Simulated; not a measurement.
# AlH4 (doublet): correlated methods under varied settings at scale of all distances = 1.766

Aim: run AlH4 (doublet) at one geometry under a spread of methods and options, and see what each costs and gives.

Method: the settings change from run to run; program: unnamed code, Gaussian basis.

20 further runs of the same task are left out: 5 for a known fault of the program, 10 that didn't finish, 5 set aside as unsound or not needed.

### Step 1. The system

The geometry derives from a PBE0/def2-TZVP stationary point (not a proven minimum). All distances are scaled together.

5 atoms, charge 0, spin multiplicity 2.

Atoms are counted from 1 here; the program's logs count them from 0.

No contacts short enough for the rule that draws bonds.

### Step 2. NEVPT2(3,4)/def2-SVP

in.yaml reads:

```yaml
crystal:
  periodic: [false, false, false]
  atoms:
    - {symbol: Al, position_ang: [-0.105725, 0.000259, -0.234469]}
    - {symbol: H, position_ang: [0.792444, 0.003182, 3.506873]}
    - {symbol: H, position_ang: [-0.559938, -0.015729, 3.454982]}
    - {symbol: H, position_ang: [1.295010, 2.442925, -0.333416]}
    - {symbol: H, position_ang: [1.302623, -2.437309, -0.351947]}
basis:
  gaussian: {orbitals: def2-SVP, point_charges: [{charge: 0.50, position_ang: [5.352, 0.155, 0.276]}]}
magnetization: {spin_polarized: false, initial_magnetization: 1}
correlation: {method: sc_nevpt2, electrons: outside_noble_gas, active_space: {window: {electrons: 3, orbitals: 4}, states: [{multiplicity: 2, weights: [0.5, 1]}]}}
```

Launch:

```
$ dft run in.yaml --threads 1 --pin off --events-out ev --progress --plain --max-ram 2393MiB
```

Standard output:

```text
Functional definition: HF
  name "HF"
  cite "Fock, Z. Phys. 61, 126 (1930) doi:10.1007/BF01340294"
  parent pbe
  exchange = exact_x
  correlation = 0
592 factors; integrals over basis functions are off by at most 1.9e-7 eV
mean field evaluation 1: about -6633.1597 eV, gradient 7.4e0 eV
mean field evaluation 2: about -6633.1697 eV, gradient 7.4e0 eV
mean field evaluation 4: about -6633.8123 eV, gradient 5.8e-1 eV
mean field evaluation 8: about -6633.8287 eV, gradient 5.8e-1 eV
mean field evaluation 16: about -6634.6570 eV, gradient 2.7e-2 eV
mean field evaluation 32: about -6634.6337 eV, gradient 3.8e-4 eV
mean field -6634.65706604 eV, -243.8191500448 hartree, gradient 2.0e-6 eV, S^2 0.750000; 4 other end points of the search recorded, 0 dependent functions left out
reference -6634.65706604 eV, -243.8191500448 hartree; 9, 8 occupied and 29, 30 virtual orbitals, 592 factors
state -6635.73073938 eV, -243.8586068125 hartree
state -6635.23551391 eV, -243.8404076121 hartree
state -6635.73073938 eV, -243.8586068125 hartree; corrected -6637.58849989 eV, -243.9268782519 hartree
state -6635.23551391 eV, -243.8404076121 hartree; corrected -6637.07853040 eV, -243.9081372188 hartree
Total energy: -6637.24852023 eV, -243.9143842298 hartree
```

Wall time 0.6 s (1 thread of Arm Neoverse V2, shared host).

From the report: 24 determinants; active occupations (of the averaged states) 1.38, 1.25, 0.20, 0.17.

### Step 3. CCSD(T) on ROHF/6-31G

in.yaml reads:

```yaml
crystal:
  periodic: [false, false, false]
  atoms:
    - {symbol: Al, position_ang: [-0.105725, 0.000259, -0.234469]}
    - {symbol: H, position_ang: [0.792444, 0.003182, 3.506873]}
    - {symbol: H, position_ang: [-0.559938, -0.015729, 3.454982]}
    - {symbol: H, position_ang: [1.295010, 2.442925, -0.333416]}
    - {symbol: H, position_ang: [1.302623, -2.437309, -0.351947]}
basis:
  gaussian: {orbitals: 6-31G}
magnetization: {spin_polarized: false, initial_magnetization: 1}
correlation: {method: ccsd_t, electrons: all}
```

Launched as before.

Standard output (excerpt; [...] marks lines left out):

```text
Functional definition: HF
  name "HF"
  cite "Fock, Z. Phys. 61, 126 (1930) doi:10.1007/BF01340294"
  parent pbe
[...]
266 factors; integrals over basis functions are off by at most 7.2e-4 eV
[...]
mean field -6636.10615878 eV, -243.8724032208 hartree, gradient 7.9e-6 eV, S^2 0.750000; 6 other end points of the search recorded, 0 dependent functions left out
[...]
determinant -6636.10615878 eV, -243.8724032208 hartree, with singles and doubles -6639.43063444 eV, -243.9945754478 hartree
determinant -6636.10550712 eV, -243.8723792726 hartree, with singles and doubles -6639.43025254 eV, -243.9945614134 hartree
determinant -6635.23928495 eV, -243.8405461953 hartree, with singles and doubles -6639.45040689 eV, -243.9953020721 hartree
determinant -6634.32922354 eV, -243.8071020554 hartree, with singles and doubles -6638.88991025 eV, -243.9747042006 hartree
determinant -6636.10615878 eV, -243.8724032208 hartree, with singles and doubles -6639.46476853 eV, -243.9958298525 hartree
determinant -6636.10550712 eV, -243.8723792726 hartree, with singles and doubles -6639.46454388 eV, -243.9958215970 hartree
determinant -6635.23928495 eV, -243.8405461953 hartree, with singles and doubles -6639.47982260 eV, -243.9963830797 hartree
unrestricted determinant -6636.88271083 eV, -243.9009409824 hartree, S^2 1.7383
reference -6635.23928495 eV, -243.8405461953 hartree; 9, 8 occupied and 12, 13 virtual orbitals, 266 factors
second order -2.30135166 eV of doubles, -0.34858420 eV of singles
cycle   1  -4.24054025 eV  change   -2.6e-6 eV  update   2.5e-6
cycle   2  -4.24054103 eV  change   -7.8e-7 eV  update   2.2e-6
perturbative correction -0.09204934 eV, -0.0033827510 hartree
WARN: these amplitudes may be one of several solutions (largest doubles amplitude 0.21, level shift 3.88 eV)
Total energy: -6639.57187532 eV, -243.9997659546 hartree
```

Wall time 1.6 s (1 thread of Arm Neoverse V2, shared host).

From the report: correlation -4.3326 eV; T1 0.046; largest double amplitude 0.21. The report flags that the cluster equations may have other roots.

### Step 4. NEVPT2(5,5)/6-31G*

Changes to in.yaml since step 3:

```diff
@@ -9,4 +9,5 @@
 basis:
-  gaussian: {orbitals: 6-31G}
+  gaussian: {orbitals: "6-31G*", point_charges: [{charge: 0.50, position_ang: [4.626, 0.705, -0.395]}]}
 magnetization: {spin_polarized: false, initial_magnetization: 1}
-correlation: {method: ccsd_t, electrons: all}
+correlation: {method: sc_nevpt2, electrons: all, active_space: {window: {electrons: 5, orbitals: 5}}}
+output: {forces: true}
```

Launched as before.

Standard output (excerpt; [...] marks lines left out):

```text
Functional definition: HF
  name "HF"
  cite "Fock, Z. Phys. 61, 126 (1930) doi:10.1007/BF01340294"
  parent pbe
[...]
297 factors; integrals over basis functions are off by at most 7.1e-4 eV
[...]
mean field -6636.35591841 eV, -243.8815817181 hartree, gradient 2.3e-6 eV, S^2 0.750000; 4 other end points of the search recorded, 0 dependent functions left out
reference -6636.35591841 eV, -243.8815817181 hartree; 9, 8 occupied and 18, 19 virtual orbitals, 297 factors
state -6638.54108318 eV, -243.9618850421 hartree
state -6638.54108318 eV, -243.9618850421 hartree; corrected -6639.66784537 eV, -244.0032927887 hartree
state -6637.13291802 eV, -243.9101359269 hartree
state -6637.13291802 eV, -243.9101359269 hartree; corrected -6638.71617681 eV, -243.9683196144 hartree
state -6638.54108318 eV, -243.9618850421 hartree; corrected -6639.66784537 eV, -244.0032927887 hartree
[...]
WARN: the results are in doubt because close orbitals or states may skew the forces
Total energy: -6639.66784537 eV, -244.0032927887 hartree
Atom 0 at    -0.105725     0.000259    -0.234469 Å, force     0.588295     1.165093    -0.051258 eV/Å
Atom 1 at     0.792444     0.003182     3.506873 Å, force    -3.691793    -0.045054    -0.141407 eV/Å
Atom 2 at    -0.559938    -0.015729     3.454982 Å, force     3.689279     0.044315     0.147811 eV/Å
Atom 3 at     1.295010     2.442925    -0.333416 Å, force    -0.537591    -1.214533     0.046288 eV/Å
Atom 4 at     1.302623    -2.437309    -0.351947 Å, force     0.007369    -0.025379     0.001056 eV/Å
Dipole moment:    -0.361503    -0.465881     0.061405 e Å
In doubt: close orbitals or states may skew the forces
```

Wall time 0.54 s (1 thread of Arm Neoverse V2, shared host).

From the report: 100 determinants; active occupations 1.86, 1.82, 1.00, 0.18, 0.14. The program marks this result as in doubt; its last lines say why.

### Step 5. CCSD on ROHF/6-31G

Changes to in.yaml since step 4:

```diff
@@ -9,5 +9,4 @@
 basis:
-  gaussian: {orbitals: "6-31G*", point_charges: [{charge: 0.50, position_ang: [4.626, 0.705, -0.395]}]}
+  gaussian: {orbitals: 6-31G}
 magnetization: {spin_polarized: false, initial_magnetization: 1}
-correlation: {method: sc_nevpt2, electrons: all, active_space: {window: {electrons: 5, orbitals: 5}}}
-output: {forces: true}
+correlation: {method: ccsd, electrons: all, diis_vectors: 1}
```

The command is unchanged.

Standard output (excerpt; [...] marks lines left out):

```text
Functional definition: HF
  name "HF"
  cite "Fock, Z. Phys. 61, 126 (1930) doi:10.1007/BF01340294"
  parent pbe
[...]
266 factors; integrals over basis functions are off by at most 7.2e-4 eV
[...]
mean field -6636.10615878 eV, -243.8724032208 hartree, gradient 7.9e-6 eV, S^2 0.750000; 6 other end points of the search recorded, 0 dependent functions left out
[...]
determinant -6636.10615878 eV, -243.8724032208 hartree, with singles and doubles -6639.43063444 eV, -243.9945754478 hartree
determinant -6636.10550712 eV, -243.8723792726 hartree, with singles and doubles -6639.43025254 eV, -243.9945614134 hartree
determinant -6635.23928495 eV, -243.8405461953 hartree, with singles and doubles -6639.45040689 eV, -243.9953020721 hartree
determinant -6634.32922354 eV, -243.8071020554 hartree, with singles and doubles -6638.88991025 eV, -243.9747042006 hartree
determinant -6636.10615878 eV, -243.8724032208 hartree, with singles and doubles -6639.46476853 eV, -243.9958298525 hartree
determinant -6636.10550712 eV, -243.8723792726 hartree, with singles and doubles -6639.46454388 eV, -243.9958215970 hartree
determinant -6635.23928495 eV, -243.8405461953 hartree, with singles and doubles -6639.47982260 eV, -243.9963830797 hartree
unrestricted determinant -6636.88271083 eV, -243.9009409824 hartree, S^2 1.7383
reference -6635.23928495 eV, -243.8405461953 hartree; 9, 8 occupied and 12, 13 virtual orbitals, 266 factors
second order -2.30135166 eV of doubles, -0.34858420 eV of singles
cycle   1  -4.24054025 eV  change   -2.6e-6 eV  update   2.5e-6
cycle   2  -4.24054103 eV  change   -7.8e-7 eV  update   2.2e-6
WARN: the results are in doubt because among natural orbitals full CI differs from the method by -0.094 eV
Total energy: -6639.47982598 eV, -243.9963832037 hartree
In doubt: among natural orbitals full CI differs from the method by -0.094 eV
```

Wall time 1.5 s (1 thread of Arm Neoverse V2, shared host).

From the report: correlation -4.2405 eV; T1 0.046; largest double amplitude 0.21. The program marks this result as in doubt; its last lines say why.

### Step 6. BCCD(T) on UHF/6-31G

Changes to in.yaml since step 5:

```diff
@@ -10,3 +10,4 @@
   gaussian: {orbitals: 6-31G}
-magnetization: {spin_polarized: false, initial_magnetization: 1}
-correlation: {method: ccsd, electrons: all, diis_vectors: 1}
+magnetization: {spin_polarized: true, initial_magnetization: 1}
+correlation: {method: bccd_t, electrons: all, diis_vectors: 4}
+scf: {omitted_lower_state_checks: [cluster_reference]}
```

The command is unchanged.

Standard output (excerpt; [...] marks lines left out):

```text
Functional definition: HF
  name "HF"
  cite "Fock, Z. Phys. 61, 126 (1930) doi:10.1007/BF01340294"
  parent pbe
[...]
266 factors; integrals over basis functions are off by at most 7.2e-4 eV
[...]
mean field -6636.88271083 eV, -243.9009409824 hartree, gradient 4.4e-6 eV, S^2 1.738316; 14 other end points of the search recorded, 0 dependent functions left out
reference -6636.88271083 eV, -243.9009409824 hartree; 9, 8 occupied and 12, 13 virtual orbitals, 266 factors
second order -1.01135006 eV of doubles, -0.00000000 eV of singles
cycle   1  -1.43825653 eV  change   -4.3e-1 eV  update   9.3e-2
[...]
cycle  35  -2.61514449 eV  change   -6.7e-6 eV  update   2.1e-5
perturbative correction -0.06836200 eV, -0.0025122573 hartree
Total energy: -6639.56621732 eV, -243.9995580270 hartree
Checks for a lower state left out: cluster_reference
```

Run time: 0.9 s. Hardware: 1 thread of Arm Neoverse V2, shared host.

From the report: ⟨S²⟩ of the determinant 1.738 (pure doublet: 0.75); correlation -2.6835 eV; largest double amplitude 0.16. The determinant is far from a pure spin state, so its energy mixes those of several spin states (harmless only where they are near-degenerate, as at dissociation).

### Step 7. CCSDT/6-31G

Changes to in.yaml since step 6:

```diff
@@ -11,3 +11,3 @@
 magnetization: {spin_polarized: true, initial_magnetization: 1}
-correlation: {method: bccd_t, electrons: all, diis_vectors: 4}
-scf: {omitted_lower_state_checks: [cluster_reference]}
+hamiltonian: {xc: {name: PBE0}}
+correlation: {method: ccsdt, electrons: all}
```

Launched as before.

Standard output (excerpt; [...] marks lines left out):

```text
Functional definition: PBE0
  name "PBE0"
  cite "Adamo & Barone, J. Chem. Phys. 110, 6158 (1999) doi:10.1063/1.478522"
  cite "Perdew, Burke & Ernzerhof, Phys. Rev. Lett. 77, 3865 (1996) doi:10.1103/PhysRevLett.77.3865"
  parent pbe
[...]
436 factors; integrals over basis functions are off by at most 1.6e-7 eV
[...]
mean field -6649.13089650 eV, -244.3510535034 hartree, gradient 8.6e-6 eV, S^2 0.957547; 5 other end points of the search recorded, 0 dependent functions left out
reference -6636.15823903 eV, -243.8743171347 hartree; 9, 8 occupied and 12, 13 virtual orbitals, 436 factors
second order -1.86042728 eV of doubles, -0.23292760 eV of singles
cycle   1  -2.69398614 eV  change   -5.9e-1 eV  update   1.0e-1
[...]
cycle  23  -3.46056065 eV  change   -7.7e-7 eV  update   9.7e-7
Total energy: -6639.61879968 eV, -244.0014903930 hartree
```

Run time: 5.5 s. Hardware: 1 thread of Arm Neoverse V2, shared host.

From the report: ⟨S²⟩ of the determinant 0.958 (pure doublet: 0.75); correlation -3.4606 eV; T1 0.020; largest double amplitude 0.16. The orbitals are Kohn-Sham ones, so correlation energy and T1 don't compare with those on Hartree-Fock orbitals.

### Step 8. NEVPT4(SD)(1,3)/6-31G

Changes to in.yaml since step 7:

```diff
@@ -10,4 +10,3 @@
   gaussian: {orbitals: 6-31G}
-magnetization: {spin_polarized: true, initial_magnetization: 1}
-hamiltonian: {xc: {name: PBE0}}
-correlation: {method: ccsdt, electrons: all}
+magnetization: {spin_polarized: false, initial_magnetization: 1}
+correlation: {method: fic_nevpt4_sd, electrons: outside_noble_gas, active_space: {window: {electrons: 1, orbitals: 3}}}
```

The command is unchanged.

Standard output (excerpt; [...] marks lines left out):

```text
Functional definition: HF
  name "HF"
  cite "Fock, Z. Phys. 61, 126 (1930) doi:10.1007/BF01340294"
  parent pbe
[...]
266 factors; integrals over basis functions are off by at most 7.2e-4 eV
[...]
mean field -6636.10615878 eV, -243.8724032208 hartree, gradient 7.9e-6 eV, S^2 0.750000; 5 other end points of the search recorded, 0 dependent functions left out
reference -6636.10615878 eV, -243.8724032208 hartree; 9, 8 occupied and 12, 13 virtual orbitals, 266 factors
state -6636.10615878 eV, -243.8724032208 hartree
state -6636.10615878 eV, -243.8724032208 hartree; corrected -6639.00397044 eV, -243.9788958350 hartree
state -6636.10550712 eV, -243.8723792726 hartree
state -6636.10550712 eV, -243.8723792726 hartree; corrected -6639.00353668 eV, -243.9788798947 hartree
state -6636.10615878 eV, -243.8724032208 hartree; corrected -6639.00397044 eV, -243.9788958350 hartree
WARN: 2 active orbitals are nearly empty or full. The corrections depend on them more than the energy does, and are more stable in an active space without them
Total energy: -6639.00397044 eV, -243.9788958350 hartree
```

It took 0.51 s on 1 thread of Arm Neoverse V2, shared host.

From the report: 3 determinants; active occupations 1.00, 0.00, 0.00. The report marks this result as in doubt.

### Step 9. BCCD on UHF/6-31G

Changes to in.yaml since step 8:

```diff
@@ -10,3 +10,4 @@
   gaussian: {orbitals: 6-31G}
-magnetization: {spin_polarized: false, initial_magnetization: 1}
-correlation: {method: fic_nevpt4_sd, electrons: outside_noble_gas, active_space: {window: {electrons: 1, orbitals: 3}}}
+magnetization: {spin_polarized: true, initial_magnetization: 1}
+correlation: {method: bccd, electrons: outside_noble_gas, diis_vectors: 2}
+scf: {lower_state_search: full}
```

Launched as before.

Standard output (excerpt; [...] marks lines left out):

```text
Functional definition: HF
  name "HF"
  cite "Fock, Z. Phys. 61, 126 (1930) doi:10.1007/BF01340294"
  parent pbe
[...]
266 factors; integrals over basis functions are off by at most 7.2e-4 eV
[...]
mean field -6636.88271083 eV, -243.9009409824 hartree, gradient 4.4e-6 eV, S^2 1.738316; 33 other end points of the search recorded, 0 dependent functions left out
determinant -6636.88271083 eV, -243.9009409824 hartree, with singles and doubles -6639.38859951 eV, -243.9930306929 hartree
determinant -6636.87913838 eV, -243.9008096971 hartree, with singles and doubles -6639.38872894 eV, -243.9930354491 hartree
determinant -6636.72261583 eV, -243.8950575998 hartree, with singles and doubles -6639.15384754 eV, -243.9844037172 hartree
determinant -6636.72233171 eV, -243.8950471583 hartree, with singles and doubles -6639.15336441 eV, -243.9843859624 hartree
[...]
determinant -6636.72049688 eV, -243.8949797295 hartree, with singles and doubles -6639.33306062 eV, -243.9909896761 hartree
determinant -6636.54415775 eV, -243.8884993861 hartree, with singles and doubles -6639.33304790 eV, -243.9909892088 hartree
determinant -6636.54361981 eV, -243.8884796172 hartree, with singles and doubles -6639.33271044 eV, -243.9909768072 hartree
5 core orbitals not correlated: weight in the atoms' cores, before any rotation towards them, 1.000 or more for the frozen orbitals, at most 0.000 for the correlated occupied ones
reference -6636.88271083 eV, -243.9009409824 hartree; 4, 3 occupied and 12, 13 virtual orbitals, 266 factors
second order -0.92058231 eV of doubles, -0.00000000 eV of singles
cycle   1  -2.87600065 eV  change   -2.9e-1 eV  update   7.9e-2
[...]
cycle  45  -2.53102502 eV  change   -2.5e-7 eV  update   3.8e-6
WARN: the results are in doubt because among natural orbitals full CI differs from the method by -0.099 eV
Total energy: -6639.41373585 eV, -243.9939544361 hartree
In doubt: among natural orbitals full CI differs from the method by -0.099 eV
```

Wall time 1.8 s (1 thread of Arm Neoverse V2, shared host).

From the report: ⟨S²⟩ of the determinant 1.738 (pure doublet: 0.75); correlation -2.5310 eV; largest double amplitude 0.16. The determinant is far from a pure spin state, so its energy mixes those of several spin states (harmless only where they are near-degenerate, as at dissociation). Mind the lines of doubt at the end of the log.

### Step 10. CCSDT(Q) on UHF/6-31G

Changes to in.yaml since step 9:

```diff
@@ -11,3 +11,3 @@
 magnetization: {spin_polarized: true, initial_magnetization: 1}
-correlation: {method: bccd, electrons: outside_noble_gas, diis_vectors: 2}
-scf: {lower_state_search: full}
+correlation: {method: ccsdt_q, electrons: valence}
+output: {forces: true}
```

Same command.

Standard output (excerpt; [...] marks lines left out):

```text
Functional definition: HF
  name "HF"
  cite "Fock, Z. Phys. 61, 126 (1930) doi:10.1007/BF01340294"
  parent pbe
[...]
436 factors; integrals over basis functions are off by at most 1.6e-7 eV
[...]
mean field -6636.88279632 eV, -243.9009441240 hartree, gradient 5.8e-6 eV, S^2 1.738332; 29 other end points of the search recorded, 0 dependent functions left out
determinant -6636.88279632 eV, -243.9009441240 hartree, with singles and doubles -6639.38861314 eV, -243.9930311937 hartree
determinant -6636.87922242 eV, -243.9008127857 hartree, with singles and doubles -6639.38874482 eV, -243.9930360329 hartree
determinant -6636.72274278 eV, -243.8950622650 hartree, with singles and doubles -6639.15387900 eV, -243.9844048729 hartree
determinant -6636.72245911 eV, -243.8950518402 hartree, with singles and doubles -6639.15340292 eV, -243.9843873777 hartree
[...]
reference -6636.69964934 eV, -243.8942135966 hartree; 4, 3 occupied and 12, 13 virtual orbitals, 436 factors
second order -1.33620130 eV of doubles, -0.00000000 eV of singles
cycle   1  -1.87755896 eV  change   -5.4e-1 eV  update   1.0e-1
[...]
cycle  27  -2.83324032 eV  change    5.1e-7 eV  update   7.8e-7
perturbative correction -0.00142595 eV, -0.0000524026 hartree
[...]
Total energy: -6639.53431560 eV, -243.9983856604 hartree
Atom 0 at    -0.105725     0.000259    -0.234469 Å, force     0.904315     0.002979    -0.080841 eV/Å
Atom 1 at     0.792444     0.003182     3.506873 Å, force    -3.730619    -0.052018    -0.143545 eV/Å
Atom 2 at    -0.559938    -0.015729     3.454982 Å, force     3.730684     0.051941     0.151563 eV/Å
Atom 3 at     1.295010     2.442925    -0.333416 Å, force    -0.451416    -0.699411     0.033759 eV/Å
Atom 4 at     1.302623    -2.437309    -0.351947 Å, force    -0.452965     0.696509     0.039065 eV/Å
Dipole moment:    -0.283751    -0.000945     0.058893 e Å
```

Wall time 8 s (1 thread of Arm Neoverse V2, shared host).

From the report: ⟨S²⟩ of the determinant 1.364 (pure doublet: 0.75); correlation -2.8347 eV; T1 0.094; largest double amplitude 0.19. The determinant is far from a pure spin state, so its energy mixes those of several spin states (harmless only where they are near-degenerate, as at dissociation).

### Step 11. All runs side by side

Where basis and cores are those of an earlier FCI/6-31G run (-6639.5354 eV), and the state is the same kind, the miss against it is given. † marks a result that the program doubts.

| level | correlated | functions | energy (eV) | from FCI (meV) | time |
| --- | --- | --- | --- | --- | --- |
| NEVPT2(3,4)/def2-SVP (mean of several states, beside a point charge) | outside noble gas | 38 | -6637.2485 |  | 0.6 s |
| CCSD(T) on ROHF/6-31G † | all | 21 | -6639.5719 |  | 1.6 s |
| NEVPT2(5,5)/6-31G* (beside a point charge) † | all | 27 | -6639.6678 |  | 0.54 s |
| CCSD on ROHF/6-31G † | all | 21 | -6639.4798 |  | 1.5 s |
| BCCD(T) on UHF/6-31G | all | 21 | -6639.5662 |  | 0.9 s |
| CCSDT/6-31G (on PBE0 orbitals) | all | 21 | -6639.6188 |  | 5.5 s |
| NEVPT4(SD)(1,3)/6-31G † | outside noble gas | 21 | -6639.0040 | 531.4 | 0.51 s |
| BCCD on UHF/6-31G † | outside noble gas | 21 | -6639.4137 | 121.6 | 1.8 s |
| CCSDT(Q) on UHF/6-31G | valence | 21 | -6639.5343 | 1.1 | 8 s |

### Step 12. Outcome

| quantity | value |
| --- | --- |
| runs | 9 |
| quickest | NEVPT4(SD)(1,3)/6-31G †, 0.51 s |
| slowest | CCSDT(Q) on UHF/6-31G, 8 s |

What this shows: Total energies in different bases, with other cores or another treatment of relativity can't be set against each other. CCSDT(Q) on UHF/6-31G took 16 times as long as NEVPT4(SD)(1,3)/6-31G †; the jobs differ in more than the method. Among the correlated runs with a miss given, it spans +1 to +531 meV.
